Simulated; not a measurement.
**PbO: computed property card**

PbO:
```xyz
4
Lattice="4.0561 0.0000 0.0000 0.0000 4.0561 0.0000 0.0000 0.0000 5.5976" Properties=species:S:1:pos:R:3 pbc="T T T"
Pb     2.0280     0.0000     1.1907
Pb     0.0000     2.0280     4.4069
O      0.0000     0.0000     0.0000
O      2.0280     2.0280     0.0000
```

Space group P4/nmm (No. 129); conventional cell a = b = 4.0561 Å, c = 5.5976 Å, α = β = γ = 90.00°.

Method: the unnamed program at the PBE level (PAW). Structure relaxed to zero pressure with the same functional. Other levels are named where they apply.

### Cell and energy

- Volume per atom = 23.02 Å³
- Density = 8.05 g/cm³
- Formation energy from the elements (no fitted shifts) = -104 kJ/mol of atoms

### Electronic structure

- Band gap = 1.80 eV (indirect)
- Valence-band maximum = off the standard path, at k = (-0.078, -0.010, 0.000) in fractions of the reciprocal vectors
- Conduction-band minimum = at M
- Smallest direct gap on the standard path = 1.91 eV
- HSE06 gap on the PBE cell = 2.57 eV

### Mechanics

- Bulk modulus (Birch–Murnaghan fit) = 7.3 GPa
- Pressure derivative B′ = 13.3

Measured values beside these (the calculation is for a static lattice, so differences also hold thermal and zero-point effects unless the basis says static lattice):

```tsv
quantity	measured	PBE	basis and source
gap (eV)	2.03	1.80 (no spin–orbit coupling); HSE06 2.57	optical gap; temperature not stated; as given in Jiangang He, Cesare Franchini, Journal of Physics Condensed Matter (2017), arXiv:1706.08159
a (Å)	3.975	4.056	room temperature; as given in P. Canepa, P. Ugliengo, M. Alfredsson, The Journal of Physical Chemistry C (2012), arXiv:1204.2842
c (Å)	5.023	5.598	room temperature; as given in P. Canepa, P. Ugliengo, M. Alfredsson, The Journal of Physical Chemistry C (2012), arXiv:1204.2842
B₀ (GPa)	23.1	7.3	temperature not stated; as given in P. Canepa, P. Ugliengo, M. Alfredsson, The Journal of Physical Chemistry C (2012), arXiv:1204.2842
ΔH_f (eV/atom)	-1.14	-1.08	room temperature; 298 K; as given in arXiv:1811.08952
```

The PBE relaxation kept the symmetry of its start. The volume lies over 15 % above that of the usual cell of this phase: another minimum, or an error of the functional. A crystal of weakly bound layers computed without a dispersion correction: the cell and the soft elastic constants depend strongly on that. The references are the lowest solids computed at this level, not always the standard phases (solids in place of the gases). Scalar-relativistic: spin–orbit coupling is off unless named, which matters more the heavier the elements.

Potentials: the later of the program's two PAW sets.
